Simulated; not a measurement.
With DFT-PBE with PAW potentials, YN in the rock salt structure (Fm-3m) relaxes to a = 4.906 Å. Y has 6 nearest neighbours from 2.45 Å (octahedral); N has 6 nearest neighbours from 2.45 Å (octahedral). Its formation energy from the elements is -1693 meV/atom, with no fitted shifts.

The Kohn–Sham gap is 0.21 eV (indirect). The valence maximum lies at Γ and the conduction minimum at X (3 equivalent valleys). The electron mass is 0.11, 0.11, 1.3 mₑ (principal values).

The bulk modulus is 159 GPa.

Measured, for comparison: a (Å) 4.877 [temperature not stated; as given in G. Soto, M.G. Moreno-Armenta, A. Reyes-Serrato, Computational Materials Science (2007), arXiv:cond-mat/0703568] against 4.906; ΔH_f (eV/atom) -1.55 [room temperature; 298 K; as given in Rico Friedrich, Stefano Curtarolo, The Journal of Chemical Physics (2024), arXiv:2310.18187] against -1.69. The calculation is for a static lattice.

Symmetry was held in the PBE relaxation. No spin polarisation was allowed. The references are the lowest solids computed at this level, not always the standard phases (solids in place of the gases). Spin–orbit coupling is left out wherever it is not named.

Potentials: the later of the program's two PAW sets.
